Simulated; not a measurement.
**C3H7FO: one molecule under many settings**

Aim: run C3H7FO under a spread of inputs, and see what each costs and gives.

The runs use an electronic-structure code, Gaussian basis; the settings change from run to run.

## (1) The molecule

The geometry comes from an earlier relaxation with PBE0-D4 in a triple-zeta def2 set; it is a stationary point, not always the lowest conformer.

SMILES `COCCF`, 12 atoms, charge 0, spin multiplicity 1.

Atoms are counted from 1 here; the program's logs count them from 0.

Bond lengths: C1–O2 1.408 Å, C1–H6 1.090 Å, C1–H7 1.098 Å, C1–H8 1.094 Å, O2–C3 1.400 Å, C3–C4 1.507 Å, C3–H9 1.101 Å, C3–H10 1.095 Å, C4–F5 1.386 Å, C4–H11 1.094 Å, C4–H12 1.095 Å. Angles: O2–C1–H6 106.9°, O2–C1–H7 111.0°, O2–C1–H8 112.3°, H6–C1–H7 108.8°, H6–C1–H8 109.2°, H7–C1–H8 108.4°, C1–O2–C3 114.6°, O2–C3–C4 114.7°, O2–C3–H9 111.0°, O2–C3–H10 106.4°, C4–C3–H9 109.2°, C4–C3–H10 107.5°, H9–C3–H10 107.8°, C3–C4–F5 111.5°, C3–C4–H11 110.5°, C3–C4–H12 109.9°, F5–C4–H11 107.8°, F5–C4–H12 107.6° and more.

## (2) HSE06/cc-pVTZ-DK

in.yaml reads:

```yaml
crystal:
  periodic: [false, false, false]
  atoms:
    - {symbol: C, position_ang: [-0.933752, 1.106399, 0.839496]}
    - {symbol: O, position_ang: [0.040190, 0.141833, 1.160064]}
    - {symbol: C, position_ang: [0.897774, -0.193079, 0.105218]}
    - {symbol: C, position_ang: [0.318246, -1.162306, -0.892572]}
    - {symbol: F, position_ang: [-0.607779, -0.546390, -1.720340]}
    - {symbol: H, position_ang: [-1.426006, 1.381525, 1.772615]}
    - {symbol: H, position_ang: [-0.472356, 2.002953, 0.403909]}
    - {symbol: H, position_ang: [-1.680923, 0.725199, 0.136569]}
    - {symbol: H, position_ang: [1.242669, 0.708489, -0.423452]}
    - {symbol: H, position_ang: [1.772436, -0.671631, 0.558149]}
    - {symbol: H, position_ang: [-0.188117, -1.984028, -0.377694]}
    - {symbol: H, position_ang: [1.114617, -1.564266, -1.527963]}
basis:
  gaussian: {orbitals: cc-pVTZ-DK}
hamiltonian: {xc: {name: HSE06}}
output: {forces: true}
```

Launch:

```
$ dft run in.yaml --threads 4 --pin off --events-out ev --progress --plain --max-ram 10444MiB
```

The program printed, shortened:

```text
Functional definition: HSE06
  name "HSE06"
  cite "Heyd, Scuseria & Ernzerhof, J. Chem. Phys. 118, 8207 (2003) doi:10.1063/1.1564060"
  cite "Krukau, Vydrov, Izmaylov & Scuseria, J. Chem. Phys. 125, 224106 (2006) doi:10.1063/1.2404663"
  cite "Heyd & Scuseria, J. Chem. Phys. 120, 7274 (2004) doi:10.1063/1.1668634"
  cite "Ernzerhof & Perdew, J. Chem. Phys. 109, 3313 (1998) doi:10.1063/1.476928"
  cite "Perdew, Burke & Ernzerhof, Phys. Rev. Lett. 77, 3865 (1996) doi:10.1103/PhysRevLett.77.3865"
  parent pbe
[...]
  # The whole range is PBE's own exchange, as in plane waves. The composition of these papers is wPBEh.
[...]
1255 factors; their error is unknown
108 factors; integrals over basis functions are off by at most 2.9e-7 eV
[...]
mean field -7987.36784663 eV, -293.5303543312 hartree, gradient 3.9e-5 eV, S^2 0.000000; 0 other end points of the search recorded, 0 dependent functions left out
[...]
reference -7987.36788375 eV, -293.5303556954 hartree; 21, 21 occupied and 227, 227 virtual orbitals, 1255 factors
Total energy: -7987.36788375 eV, -293.5303556954 hartree
Relativity: scalar
Atom 0 at    -0.933752     1.106399     0.839496 Å, force    -0.008616     0.007995    -0.020765 eV/Å
Atom 1 at     0.040190     0.141833     1.160064 Å, force     0.002031    -0.012601     0.041712 eV/Å
Atom 2 at     0.897774    -0.193079     0.105218 Å, force     0.021208     0.009076    -0.008527 eV/Å
Atom 3 at     0.318246    -1.162306    -0.892572 Å, force    -0.027140    -0.008163    -0.047055 eV/Å
Atom 4 at    -0.607779    -0.546390    -1.720340 Å, force     0.020721    -0.010473     0.023119 eV/Å
Atom 5 at    -1.426006     1.381525     1.772615 Å, force     0.007651    -0.002598    -0.015789 eV/Å
Atom 6 at    -0.472356     2.002953     0.403909 Å, force    -0.013725    -0.005336     0.008537 eV/Å
Atom 7 at    -1.680923     0.725199     0.136569 Å, force     0.007916     0.014478     0.009849 eV/Å
Atom 8 at     1.242669     0.708489    -0.423452 Å, force    -0.004897    -0.016722     0.004266 eV/Å
Atom 9 at     1.772436    -0.671631     0.558149 Å, force    -0.012858     0.010831    -0.005130 eV/Å
Atom 10 at    -0.188117    -1.984028    -0.377694 Å, force     0.017469     0.013689    -0.003699 eV/Å
Atom 11 at     1.114617    -1.564266    -1.527963 Å, force    -0.009761    -0.000177     0.013483 eV/Å
Dipole moment:     0.204010    -0.030175    -0.008638 e Å
```

Run time: 3.2 s. Hardware: 4 threads of Arm Neoverse V2, shared host; peak memory 0.69 GiB.

Largest force 0.055 eV/Å, dipole 0.99 D.

## (3) B2PLYP/6-31G*

Options: a grid of angular degree 47.

in.yaml: that of step 2 with these lines changed.

```diff
@@ -16,4 +16,4 @@
 basis:
-  gaussian: {orbitals: cc-pVTZ-DK}
-hamiltonian: {xc: {name: HSE06}}
+  gaussian: {orbitals: "6-31G*", final_grid: {core_spheres: 20, valence_spheres: 16, degree: 47}}
+hamiltonian: {xc: {name: B2PLYP}}
 output: {forces: true}
```

Same command.

The program printed, shortened:

```text
Functional definition: B2PLYP
  name "B2PLYP"
  cite "Grimme, J. Chem. Phys. 124, 034108 (2006) doi:10.1063/1.2148954"
  cite "Becke, Phys. Rev. A 38, 3098 (1988) doi:10.1103/PhysRevA.38.3098"
  cite "Lee, Yang & Parr, Phys. Rev. B 37, 785 (1988) doi:10.1103/PhysRevB.37.785"
[...]
913 factors; integrals over basis functions are off by at most 6.0e-4 eV
[...]
mean field -7973.59555940 eV, -293.0242321108 hartree, gradient 4.7e-6 eV, S^2 0.000000; 0 other end points of the search recorded, 0 dependent functions left out
5 core orbitals not correlated: weight in the atoms' cores, before any rotation towards them, 1.000 or more for the frozen orbitals, at most 0.000 for the correlated occupied ones
reference -7973.59568539 eV, -293.0242367406 hartree; 16, 16 occupied and 68, 68 virtual orbitals, 913 factors
second order -24.31220935 eV of doubles, -0.00000000 eV of singles
[...]
Atom 2 at     0.897774    -0.193079     0.105218 Å, force     0.369809     0.041850    -0.132986 eV/Å
Atom 3 at     0.318246    -1.162306    -0.892572 Å, force     0.058656    -0.319872    -0.027455 eV/Å
Atom 4 at    -0.607779    -0.546390    -1.720340 Å, force    -0.284832     0.265033    -0.182130 eV/Å
Atom 5 at    -1.426006     1.381525     1.772615 Å, force     0.001229    -0.006303     0.030563 eV/Å
Atom 6 at    -0.472356     2.002953     0.403909 Å, force    -0.000143     0.032058    -0.016092 eV/Å
Atom 7 at    -1.680923     0.725199     0.136569 Å, force     0.000911     0.001921    -0.024656 eV/Å
Atom 8 at     1.242669     0.708489    -0.423452 Å, force     0.013091    -0.001801    -0.037396 eV/Å
Atom 9 at     1.772436    -0.671631     0.558149 Å, force     0.014925     0.014011     0.046503 eV/Å
Atom 10 at    -0.188117    -1.984028    -0.377694 Å, force     0.060203    -0.018574     0.042493 eV/Å
Atom 11 at     1.114617    -1.564266    -1.527963 Å, force     0.033489    -0.040856     0.014679 eV/Å
Dipole moment:     0.188381    -0.018596    -0.032054 e Å
```

It took 3.9 s on 4 threads of Arm Neoverse V2, shared host.

Largest force 0.474 eV/Å, dipole 0.92 D.

## (4) PBE-QIDH/STO-3G

in.yaml: that of step 3 with these lines changed.

```diff
@@ -16,4 +16,4 @@
 basis:
-  gaussian: {orbitals: "6-31G*", final_grid: {core_spheres: 20, valence_spheres: 16, degree: 47}}
-hamiltonian: {xc: {name: B2PLYP}}
+  gaussian: {orbitals: STO-3G}
+hamiltonian: {xc: {name: PBE-QIDH}}
 output: {forces: true}
```

The command is unchanged.

The program printed, shortened:

```text
Functional definition: PBE-QIDH
  name "PBE-QIDH"
  cite "Brémond, Sancho-García, Pérez-Jiménez & Adamo, J. Chem. Phys. 141, 031101 (2014) doi:10.1063/1.4890314"
  cite "Perdew, Burke & Ernzerhof, Phys. Rev. Lett. 77, 3865 (1996) doi:10.1103/PhysRevLett.77.3865"
[...]
463 factors; integrals over basis functions are off by at most 3.5e-5 eV
[...]
mean field -7864.79860694 eV, -289.0260178532 hartree, gradient 2.4e-6 eV, S^2 0.000000; 0 other end points of the search recorded, 0 dependent functions left out
5 core orbitals not correlated: weight in the atoms' cores, before any rotation towards them, 1.000 or more for the frozen orbitals, at most 0.000 for the correlated occupied ones
reference -7864.79861394 eV, -289.0260181105 hartree; 16, 16 occupied and 11, 11 virtual orbitals, 463 factors
second order -6.37414805 eV of doubles, -0.00000000 eV of singles
[...]
Atom 2 at     0.897774    -0.193079     0.105218 Å, force     1.300700     1.073870    -0.125362 eV/Å
Atom 3 at     0.318246    -1.162306    -0.892572 Å, force    -0.984925    -0.638627    -1.488625 eV/Å
Atom 4 at    -0.607779    -0.546390    -1.720340 Å, force    -0.625447     0.475974    -0.523160 eV/Å
Atom 5 at    -1.426006     1.381525     1.772615 Å, force    -0.258492     0.111468     0.341852 eV/Å
Atom 6 at    -0.472356     2.002953     0.403909 Å, force    -0.069252     0.372953    -0.170019 eV/Å
Atom 7 at    -1.680923     0.725199     0.136569 Å, force    -0.418650    -0.014641    -0.329999 eV/Å
Atom 8 at     1.242669     0.708489    -0.423452 Å, force     0.223699     0.169671    -0.288243 eV/Å
Atom 9 at     1.772436    -0.671631     0.558149 Å, force     0.334104    -0.102071     0.210695 eV/Å
Atom 10 at    -0.188117    -1.984028    -0.377694 Å, force     0.036979    -0.607487     0.447961 eV/Å
Atom 11 at     1.114617    -1.564266    -1.527963 Å, force     0.581577    -0.416559    -0.059392 eV/Å
Dipole moment:     0.122845     0.018346    -0.082076 e Å
```

It took 1 s on 4 threads of Arm Neoverse V2, shared host.

Largest force 2.990 eV/Å, dipole 0.72 D.

## (5) wB97X/def2-SVP

in.yaml: that of step 4 with these lines changed.

```diff
@@ -16,4 +16,3 @@
 basis:
-  gaussian: {orbitals: STO-3G}
-hamiltonian: {xc: {name: PBE-QIDH}}
-output: {forces: true}
+  gaussian: {orbitals: def2-SVP}
+hamiltonian: {xc: {name: wB97X}}
```

The command is unchanged.

The program printed, shortened:

```text
Functional definition: wB97X
  name "wB97X"
  cite "Chai & Head-Gordon, J. Chem. Phys. 128, 084106 (2008) doi:10.1063/1.2834918"
  cite "Becke, J. Chem. Phys. 107, 8554 (1997) doi:10.1063/1.475007"
[...]
  # The coefficients of nought are those of the uniform gas.
[...]
      + exact_x_lr(omega)
[...]
      + integral(e_c_pw_opposite_spin*poly(b97_u_opposite, 1, cos1, cos2, cos3, cos4))
1171 factors; their error is unknown
274 factors; integrals over basis functions are off by at most 7.3e-6 eV
[...]
mean field -7980.50583802 eV, -293.2781801661 hartree, gradient 6.2e-5 eV, S^2 0.000000; 0 other end points of the search recorded, 0 dependent functions left out
reference -7980.50581142 eV, -293.2781791885 hartree; 21, 21 occupied and 84, 84 virtual orbitals, 1171 factors
Total energy: -7980.50581142 eV, -293.2781791885 hartree
```

Run time: 2 s. Hardware: 4 threads of Arm Neoverse V2, shared host.

## (6) PBE0/cc-pVTZ-DK

This run has density fitting with def2-universal-jkfit.

in.yaml: that of step 5 with these lines changed.

```diff
@@ -16,3 +16,3 @@
 basis:
-  gaussian: {orbitals: def2-SVP}
-hamiltonian: {xc: {name: wB97X}}
+  gaussian: {orbitals: cc-pVTZ-DK, fitting: {mean_field: def2-universal-jkfit}}
+hamiltonian: {xc: {name: PBE0}}
```

Same command.

The program printed:

```text
Functional definition: PBE0
  name "PBE0"
  cite "Adamo & Barone, J. Chem. Phys. 110, 6158 (1999) doi:10.1063/1.478522"
  cite "Perdew, Burke & Ernzerhof, Phys. Rev. Lett. 77, 3865 (1996) doi:10.1103/PhysRevLett.77.3865"
  parent pbe
  parameter a = 0.25
  parameter kappa = 0.804
  parameter beta = 0.06672455060314922
  exchange = (1 - a)*pbe_x(kappa = kappa, mu = beta*pi^2/3) + a*exact_x
  correlation = pbe_c(beta = beta)
505 factors; integrals over basis functions are off by at most 9.2e-1 eV
mean field evaluation 1: about -7982.6760 eV, gradient 4.9e1 eV
mean field evaluation 2: about -7981.7718 eV, gradient 5.4e1 eV
mean field evaluation 4: about -7987.7629 eV, gradient 3.0e0 eV
mean field evaluation 8: about -7987.7742 eV, gradient 3.2e-2 eV
mean field -7987.77420855 eV, -293.5452878563 hartree, gradient 6.0e-5 eV, S^2 0.000000; 0 other end points of the search recorded, 0 dependent functions left out
reference -7987.77423640 eV, -293.5452888797 hartree; 21, 21 occupied and 227, 227 virtual orbitals, 505 factors
Total energy: -7987.77423640 eV, -293.5452888797 hartree
Relativity: scalar
```

Run time: 1.4 s. Hardware: 4 threads of Arm Neoverse V2, shared host; peak memory 0.35 GiB.

## (7) SVWN5/ANO-RCC-VTZP

in.yaml: that of step 6 with these lines changed.

```diff
@@ -16,3 +16,3 @@
 basis:
-  gaussian: {orbitals: cc-pVTZ-DK, fitting: {mean_field: def2-universal-jkfit}}
-hamiltonian: {xc: {name: PBE0}}
+  gaussian: {orbitals: ANO-RCC-VTZP}
+hamiltonian: {xc: {name: SVWN5}}
```

Same command.

The program printed:

```text
Functional definition: SVWN5
  name "SVWN5"
  cite "Dirac, Proc. Camb. Phil. Soc. 26, 376 (1930) doi:10.1017/S0305004100016108"
  cite "Slater, Phys. Rev. 81, 385 (1951) doi:10.1103/PhysRev.81.385"
  cite "Vosko, Wilk & Nusair, Can. J. Phys. 58, 1200 (1980) doi:10.1139/p80-159"
  exchange = slater_x
  correlation = vwn5_c
1479 factors; their error is unknown
mean field evaluation 1: about -7923.8274 eV, gradient 7.1e1 eV
mean field evaluation 2: about -7901.5347 eV, gradient 1.2e2 eV
mean field evaluation 4: about -7934.8973 eV, gradient 1.1e1 eV
mean field evaluation 8: about -7935.0807 eV, gradient 6.8e-2 eV
mean field evaluation 16: about -7935.0371 eV, gradient 6.1e-5 eV
mean field -7935.03713414 eV, -291.6072361184 hartree, gradient 6.1e-5 eV, S^2 0.000000; 0 other end points of the search recorded, 0 dependent functions left out
reference -7935.03721655 eV, -291.6072391467 hartree; 21, 21 occupied and 227, 227 virtual orbitals, 1479 factors
Total energy: -7935.03721655 eV, -291.6072391467 hartree
Relativity: scalar
```

It took 2.1 s on 4 threads of Arm Neoverse V2, shared host; peak memory 0.41 GiB.

(Continued in part 2 of 2.)
